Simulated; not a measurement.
With the unnamed program at the LDA level (PAW), BaTiO3 in the cubic perovskite structure (Pm-3m) relaxes to a = 3.935 Å. Ba has 12 nearest neighbours from 2.78 Å (cuboctahedral); Ti has 6 nearest neighbours from 1.97 Å (octahedral). Its formation energy from the elements is -321 kJ/mol-atom, with no fitted shifts.

The Kohn–Sham gap is 1.83 eV (indirect). The valence maximum lies at R and the conduction minimum at Γ.

An equation-of-state fit gives a bulk modulus of 195 GPa. The relaxed-ion elastic constants in GPa are C11 = 349, C12 = 119, C44 = 132. The elastic constants imply a Debye temperature near 636 K. Perturbation theory gives ε∞ = 6.72. Born charges are Ba +2.78, Ti +7.35, O -3.38 e. The phonon dispersion is unstable, down to 158i cm⁻¹. Without the LO–TO term the highest mode at Γ lies at 480 cm^-1.

Measured, for comparison: gap (eV) 3.20 [temperature not stated; as given in Yu-ichiro Matsushita, Kazuma Nakamura, Atsushi Oshiyama, Physical Review B (2011), arXiv:1104.2769] against 1.83 (no spin–orbit coupling); a (Å) 4.001 [high temperature; as given in Yubo Zhang, Jianwei Sun, John P. Perdew et al., Physical review. B. (2017), arXiv:1702.04817] against 3.935; B₀ (GPa) 162 [temperature not stated; as given in Yu-ichiro Matsushita, Kazuma Nakamura, Atsushi Oshiyama, Physical Review B (2011), arXiv:1104.2769] against 195. The calculation is for a static lattice.

This is a known high-temperature phase of the composition, computed here at zero pressure and temperature. Symmetry was held in the LDA relaxation. The run is not spin-polarised. The references are the lowest solids computed at this level, not always the standard phases (solids in place of the gases). Spin–orbit coupling is left out wherever it is not named.

Potentials: the earlier of the program's two PAW sets. The files were generated under PBE; for other functionals the program regenerates the frozen cores, and for LDA and PBEsol the local potential too.
